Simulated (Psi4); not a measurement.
# CH2N2 (SMILES N#CN): M06-2X/def2-TZVP, part 2 of 2

Psi4 1.11. The steps go on from the part before.

## (3) The triplet: a single-point energy at UM06-2X/def2-TZVP

calc.py reads:

```python
import psi4

psi4.set_memory(2200000000)
psi4.set_num_threads(1)
psi4.set_output_file('output.dat', False)

geom = psi4.geometry("""
0 3
N      0.447810    -1.270520     1.345510
C      0.216740    -0.523780     0.496350
N     -0.007960     0.313840    -0.518670
H     -0.900000     0.205110    -0.976640
H      0.243420     1.275350    -0.346570
symmetry c1
""")

psi4.set_options({
    'basis': 'def2-TZVP',
    'reference': 'uks',
    'puream': True,
    'e_convergence': 1e-09,
    'd_convergence': 1e-08,
    'scf_type': 'pk',
    'dft_radial_points': 99,
    'dft_spherical_points': 590,
    'maxiter': 100,
})

energy_value, wavefunction = psi4.energy('m06-2x', molecule=geom, return_wfn=True)
psi4.oeprop(wavefunction, 'LOWDIN_CHARGES', 'MAYER_INDICES', 'MULLIKEN_CHARGES', title='M06-2X')
print(f'total energy {energy_value:.8f} hartree = {energy_value * 27.211386:.5f} eV')
```

Run with:

```sh
python calc.py
```

output.dat:

```text
Psi4 1.11 release

   => Loading Basis Set <=

    Name: DEF2-TZVP
    Role: ORBITAL
    Keyword: BASIS

         ---------------------------------------------------------
                                   SCF
                              UKS Reference
                        1 Threads,   2098 MiB Core
         ---------------------------------------------------------

  ==> Geometry <==

    Molecular point group: c1
    Full point group: C1

    Geometry (in Angstrom), charge = 0, multiplicity = 3:

       Center              X                  Y                   Z               Mass
    ------------   -----------------  -----------------  -----------------  -----------------
         N            0.255090632612    -0.837654748503     0.959973485816    14.003074004430
         C            0.024020632612    -0.090914748503     0.110813485816    12.000000000000
         N           -0.200679367388     0.746705251497    -0.904206514184    14.003074004430
         H           -1.092719367388     0.637975251497    -1.362176514184     1.007825032230
         H            0.050700632612     1.708215251497    -0.732106514184     1.007825032230

  Running in c1 symmetry.

  Rotational constants: A =     10.35994  B =      0.34231  C =      0.33387 [cm^-1]
  Rotational constants: A = 310583.19976  B =  10262.29555  C =  10009.26666 [MHz]
  Nuclear repulsion =   59.596520300164052

  Charge       = 0
  Multiplicity = 3
  Electrons    = 22
  Nalpha       = 12
  Nbeta        = 10

  ==> Algorithm <==

  SCF Algorithm Type is PK.
  DIIS enabled.
  MOM disabled.
  Fractional occupation disabled.
  Guess Type is SAD.
  Energy threshold   = 1.00e-09
  Density threshold  = 1.00e-08
  Integral threshold = 1.00e-12

  ==> Primary Basis <==

  Basis Set: DEF2-TZVP
    Blend: DEF2-TZVP
    Number of shells: 41
    Number of basis functions: 105
    Number of Cartesian functions: 120
    Spherical Harmonics?: true
    Max angular momentum: 3

  ==> DFT Potential <==

   => LibXC <=

    Version 7.1.2

   => Composite Functional: M06-2X <=

    Deriv               =              1
    GGA                 =           TRUE
    Meta                =           TRUE

    Exchange Hybrid     =           TRUE
    MP2 Hybrid          =          FALSE

   => Exchange Functionals <=

    1.0000   XC_HYB_MGGA_X_M06_2X

   => Exact (HF) Exchange <=

    0.5400               HF

   => Correlation Functionals <=

    1.0000   XC_MGGA_C_M06_2X

   => LibXC Density Thresholds  <==

    XC_MGGA_C_M06_2X:  1.00E-12
    XC_HYB_MGGA_X_M06_2X:  1.00E-15

   => Molecular Quadrature <=

    Radial Scheme          =       TREUTLER
    Pruning Scheme         =           NONE
    Nuclear Scheme         =       TREUTLER

    Blocking Scheme        =         OCTREE
    BS radius alpha        =              1
    Pruning alpha          =              1
    Radial Points          =             99
    Spherical Points       =            590
    Total Points           =         279816
    Total Blocks           =           2074
    Max Points             =            256
    Max Functions          =            104
    Weights Tolerance      =       1.00E-15

  ==> Integral Setup <==

  Using in-core PK algorithm.
   Calculation information:
      Number of atoms:                   5
      Number of AO shells:              41
      Number of primitives:             72
      Number of atomic orbitals:       120
      Number of basis functions:       105

      Integral cutoff                 1.00e-12
      Number of threads:                 1

  Performing in-core PK
  Using 30974790 doubles for integral storage.
  We computed 357497 shell quartets total.
  Whereas there are 371091 unique shell quartets.

  ==> DiskJK: Disk-Based J/K Matrices <==

    J tasked:                  Yes
    K tasked:                  Yes
    wK tasked:                  No
    Memory [MiB]:              927
    Schwarz Cutoff:          1E-12

  Cached 33.4% of DFT collocation blocks in 0.594 [GiB].

  Minimum eigenvalue in the overlap matrix is 1.6450383170E-04.
  Reciprocal condition number of the overlap matrix is 2.4778337575E-05.
    Using symmetric orthogonalization.

  ==> Pre-Iterations <==

  SCF Guess: Superposition of Atomic Densities via on-the-fly atomic UHF (no occupation information).

   -------------------------
    Irrep   Nso     Nmo
   -------------------------
     A        105     105
   -------------------------
    Total     105     105
   -------------------------

  ==> Iterations <==

                        Total Energy        Delta E     RMS |[F,P]|

   @UKS iter SAD:  -148.13681720161998   -1.48137e+02   0.00000e+00
   @UKS iter   1:  -148.34339413066255   -2.06577e-01   5.87944e-03 DIIS/ADIIS
   @UKS iter   2:  -147.98933591713745    3.54058e-01   9.11145e-03 DIIS/ADIIS
   @UKS iter   3:  -148.50757698686203   -5.18241e-01   2.41285e-03 DIIS/ADIIS
   @UKS iter   4:  -148.54052873290311   -3.29517e-02   8.40838e-04 DIIS/ADIIS
   @UKS iter   5:  -148.54507503634093   -4.54630e-03   1.91957e-04 DIIS/ADIIS
   @UKS iter   6:  -148.54575736119460   -6.82325e-04   1.44905e-04 DIIS/ADIIS
   @UKS iter   7:  -148.54609736462362   -3.40003e-04   7.48320e-05 DIIS
   @UKS iter   8:  -148.54623962358266   -1.42259e-04   3.40103e-05 DIIS
   @UKS iter   9:  -148.54627043891213   -3.08153e-05   1.32458e-05 DIIS
   @UKS iter  10:  -148.54627826197145   -7.82306e-06   4.86285e-06 DIIS
   @UKS iter  11:  -148.54627933536958   -1.07340e-06   2.23197e-06 DIIS
   @UKS iter  12:  -148.54627951297891   -1.77609e-07   1.13759e-06 DIIS
   @UKS iter  13:  -148.54627959463684   -8.16579e-08   6.92323e-07 DIIS
   @UKS iter  14:  -148.54627964205244   -4.74156e-08   3.36771e-07 DIIS
   @UKS iter  15:  -148.54627965338861   -1.13362e-08   1.79696e-07 DIIS
   @UKS iter  16:  -148.54627965439155   -1.00295e-09   3.48362e-08 DIIS
   @UKS iter  17:  -148.54627965442279   -3.12355e-11   1.41411e-08 DIIS
   @UKS iter  18:  -148.54627965442785   -5.05906e-12   5.11677e-09 DIIS
  Energy and wave function converged.

  ==> Post-Iterations <==

   Electrons on quadrature grid:
      Nalpha   =   11.9999999918 ; deviation = -8.160e-09
      Nbeta    =    9.9999999878 ; deviation = -1.220e-08
      Ntotal   =   21.9999999796 ; deviation = -2.036e-08

   @Spin Contamination Metric:   1.242942872E-02
   @S^2 Expected:                2.000000000E+00
   @S^2 Observed:                2.012429429E+00
   @S   Expected:                1.000000000E+00
   @S   Observed:                1.000000000E+00

    Orbital Energies [Eh]
    ---------------------

    Alpha Occupied:

       1A    -14.858068     2A    -14.749413     3A    -10.579624
       4A     -1.103632     5A     -1.035828     6A     -0.700938
       7A     -0.662554     8A     -0.523786     9A     -0.468989
      10A     -0.452246    11A     -0.398715    12A     -0.110710

    Alpha Virtual:

      13A      0.033297    14A      0.096182    15A      0.107533
      16A      0.148094    17A      0.239109    18A      0.252691
      19A      0.285557    20A      0.286806    21A      0.369365
      22A      0.391552    23A      0.413486    24A      0.429005
      25A      0.486397    26A      0.491224    27A      0.523018
      28A      0.526387    29A      0.598704    30A      0.683231
      31A      0.684460    32A      0.735964    33A      0.892168
      34A      0.918188    35A      0.956062    36A      1.133440
      37A      1.175739    38A      1.271019    39A      1.291996
      40A      1.300870    41A      1.390774    42A      1.400633
      43A      1.441714    44A      1.454956    45A      1.468912
      46A      1.499263    47A      1.671949    48A      1.710609
      49A      1.750476    50A      1.825024    51A      1.878979
      52A      1.948142    53A      1.969607    54A      2.183728
      55A      2.223763    56A      2.244934    57A      2.314133
      58A      2.345305    59A      2.413994    60A      2.515346
      61A      2.615792    62A      2.634252    63A      2.654691
      64A      2.717645    65A      2.760543    66A      2.837936
      67A      2.865471    68A      2.916095    69A      2.943913
      70A      3.008765    71A      3.116612    72A      3.201630
      73A      3.311539    74A      3.327299    75A      3.370015
      76A      3.648698    77A      3.935952    78A      3.955399
      79A      3.959550    80A      4.171308    81A      4.284928
      82A      4.347358    83A      4.478986    84A      4.487142
      85A      4.558478    86A      4.604906    87A      4.645936
      88A      4.659315    89A      4.720559    90A      4.752956
      91A      4.757308    92A      4.800748    93A      4.942778
      94A      5.204459    95A      5.233379    96A      5.381550
      97A      5.451244    98A      5.541379    99A      5.739764
     100A      5.766208   101A      5.850727   102A      6.445942
     103A     23.139848   104A     32.017553   105A     32.356605

    Beta Occupied:

       1A    -14.854313     2A    -14.737111     3A    -10.574822
       4A     -1.076840     5A     -0.979119     6A     -0.676185
       7A     -0.644062     8A     -0.452228     9A     -0.421144
      10A     -0.373858

    Beta Virtual:

      11A     -0.154673    12A      0.019148    13A      0.073526
      14A      0.122736    15A      0.130674    16A      0.161499
      17A      0.227178    18A      0.241729    19A      0.279603
      20A      0.288225    21A      0.370727    22A      0.386719
      23A      0.405880    24A      0.429482    25A      0.479035
      26A      0.480274    27A      0.531553    28A      0.534594
      29A      0.592485    30A      0.699006    31A      0.703161
      32A      0.741795    33A      0.915008    34A      0.940070
      35A      0.978377    36A      1.156420    37A      1.192667
      38A      1.275112    39A      1.313716    40A      1.320390
      41A      1.402189    42A      1.413687    43A      1.461913
      44A      1.466917    45A      1.501839    46A      1.502776
      47A      1.676512    48A      1.724008    49A      1.769776
      50A      1.831062    51A      1.887269    52A      1.955783
      53A      1.975610    54A      2.193181    55A      2.257801
      56A      2.260812    57A      2.335227    58A      2.363971
      59A      2.438219    60A      2.532840    61A      2.645583
      62A      2.666309    63A      2.678276    64A      2.738701
      65A      2.780043    66A      2.862788    67A      2.889410
      68A      2.965372    69A      2.985961    70A      3.045584
      71A      3.136803    72A      3.216954    73A      3.334476
      74A      3.348279    75A      3.396882    76A      3.678473
      77A      3.943357    78A      3.996137    79A      4.012667
      80A      4.198346    81A      4.312000    82A      4.373689
      83A      4.567665    84A      4.577214    85A      4.590863
      86A      4.652193    87A      4.693150    88A      4.699149
      89A      4.751873    90A      4.781312    91A      4.788076
      92A      4.839721    93A      4.968845    94A      5.219945
      95A      5.251938    96A      5.422233    97A      5.479588
      98A      5.562268    99A      5.796544   100A      5.799848
     101A      5.864348   102A      6.461258   103A     23.145713
     104A     32.020007   105A     32.362185

    Final Occupation by Irrep:
              A
    DOCC [    10 ]
    SOCC [     2 ]
    NA   [    12 ]
    NB   [    10 ]

  @UKS Final Energy:  -148.54627965442785

   => Energetics <=

    Nuclear Repulsion Energy =             59.5965203001640518
    One-Electron Energy =                -317.9204281748835683
    Two-Electron Energy =                 119.3686189360913659
    DFT Exchange-Correlation Energy =      -9.5909907157997143
    Empirical Dispersion Energy =           0.0000000000000000
    VV10 Nonlocal Energy =                  0.0000000000000000
    Total Energy =                       -148.5462796544278490

  UHF NO Occupations:
  HONO-2 :   10  A 1.9962941
  HONO-1 :   11  A 1.0000000
  HONO-0 :   12  A 1.0000000
  LUNO+0 :   13  A 0.0037059
  LUNO+1 :   14  A 0.0016215
  LUNO+2 :   15  A 0.0006535
  LUNO+3 :   16  A 0.0001195

Computation Completed

Properties will be evaluated at   0.000000,   0.000000,   0.000000 [a0]

Properties computed using the SCF density matrix

 Multipole Moments:

 ------------------------------------------------------------------------------------
     Multipole            Electronic (a.u.)      Nuclear  (a.u.)        Total (a.u.)
 ------------------------------------------------------------------------------------

 L = 1.  Multiply by 2.5417464519 to convert [e a0] to [Debye]
 Dipole X            :          0.4120577           -0.9770188           -0.5649611
 Dipole Y            :         -0.9533303            2.1997462            1.2464159
 Dipole Z            :          0.8715221           -1.9634884           -1.0919663
 Magnitude           :                                                    1.7507495

 ------------------------------------------------------------------------------------

	total time  =         40 seconds =       0.67 minutes

Properties will be evaluated at   0.000000,   0.000000,   0.000000 [a0]

Properties computed using the M06-2X density matrix

  Mulliken Charges: (a.u.)
   Center  Symbol    Alpha    Beta     Spin     Total
       1     N     4.08089  2.99543  1.08546 -0.07632
       2     C     3.29225  2.80699  0.48527 -0.09924
       3     N     3.80831  3.50839  0.29992 -0.31670
       4     H     0.40924  0.34460  0.06464  0.24616
       5     H     0.40930  0.34459  0.06471  0.24610

   Total alpha = 12.00000, Total beta = 10.00000, Total charge = -0.00000

  Lowdin Charges: (a.u.)
   Center  Symbol    Alpha    Beta     Spin     Total
       1     N     3.93835  3.00118  0.93717  0.06047
       2     C     3.53128  2.91215  0.61913 -0.44343
       3     N     3.63171  3.30326  0.32845  0.06502
       4     H     0.44931  0.39171  0.05761  0.15898
       5     H     0.44934  0.39170  0.05764  0.15896

  Total alpha = 12.00000, Total beta = 10.00000, Total charge = -0.00000

  Mayer Bond Indices:

  Total Bond Index:
  Irrep: 1 Size: 5 x 5

                 1                   2                   3                   4                   5

    1     0.00000000000000     1.98973121486875     0.09109242474196     0.02312443938136     0.02315426337276
    2     1.98973121486875     0.00000000000000     1.54383713382150     0.01636432880596     0.01641806823236
    3     0.09109242474196     1.54383713382150     0.00000000000000     0.85604265203361     0.85601153222183
    4     0.02312443938136     0.01636432880596     0.85604265203361     0.00000000000000     0.00228790025971
    5     0.02315426337276     0.01641806823236     0.85601153222183     0.00228790025971     0.00000000000000

  Alpha Contribution:
  Irrep: 1 Size: 5 x 5

                 1                   2                   3                   4                   5

    1     0.00000000000000     0.87258564498866     0.02490202349931     0.01763349595700     0.01766351457523
    2     0.87258564498866     0.00000000000000     0.69241500093892     0.01335385389220     0.01340823299604
    3     0.02490202349931     0.69241500093892     0.00000000000000     0.41765559590808     0.41762847364648
    4     0.01763349595700     0.01335385389220     0.41765559590808     0.00000000000000     0.00203532666616
    5     0.01766351457523     0.01340823299604     0.41762847364648     0.00203532666616     0.00000000000000

  Beta Contribution:
  Irrep: 1 Size: 5 x 5

                 1                   2                   3                   4                   5

    1     0.00000000000000     1.11714556988008     0.06619040124265     0.00549094342436     0.00549074879753
    2     1.11714556988008     0.00000000000000     0.85142213288258     0.00301047491375     0.00300983523632
    3     0.06619040124265     0.85142213288258     0.00000000000000     0.43838705612553     0.43838305857535
    4     0.00549094342436     0.00301047491375     0.43838705612553     0.00000000000000     0.00025257359356
    5     0.00549074879753     0.00300983523632     0.43838305857535     0.00025257359356     0.00000000000000

  Atomic Valences:

 #  #
 Irrep: 1
      1:    2.127102342364830
      2:    3.566350745728571
      3:    3.346983742818904
      4:    0.897819320480643
      5:    0.897871764086665
```

Standard output:

```text
total energy -148.54627965 hartree = -4042.15015 eV
```

Run time: 41 s. Hardware: 1 thread of Intel Xeon 6975P-C (Granite Rapids), shared host; peak memory 1.1 GiB.

## (4) Summary of results

The summary covers parts 1 to 2.

At M06-2X/def2-TZVP:

```
                                        quantity          value
                           singlet: total energy  -148.78657 Eh
                          singlet: dipole moment         4.61 D
                            singlet: HOMO energy       -9.40 eV
                            singlet: LUMO energy        0.74 eV
                          singlet: HOMO–LUMO gap       10.14 eV
               singlet: largest force on an atom     0.802 eV/Å
                           triplet: total energy  -148.54628 Eh
                          triplet: dipole moment         4.45 D
     triplet: HOMO energy (highest over α and β)       -3.01 eV
                                   triplet: ⟨S²⟩          2.012
vertical energy of the triplet above the singlet       6.539 eV
```

In words: At this shape the triplet lies 6.54 eV (631 kJ/mol) above the singlet. The largest force (singlet) is 0.80 eV/Å: the shape isn't a stationary point for this species at this level. Mulliken charges (singlet) run from -0.49 on N3 to +0.28 on H4. At M06-2X/def2-TZVP: The measured dipole moment is 4.32 D (NIST CCCBDB); the computed value is 0.29 D (7 %) too high. Mulliken charges (triplet) run from -0.32 on N3 to +0.25 on H4; they depend strongly on the basis.
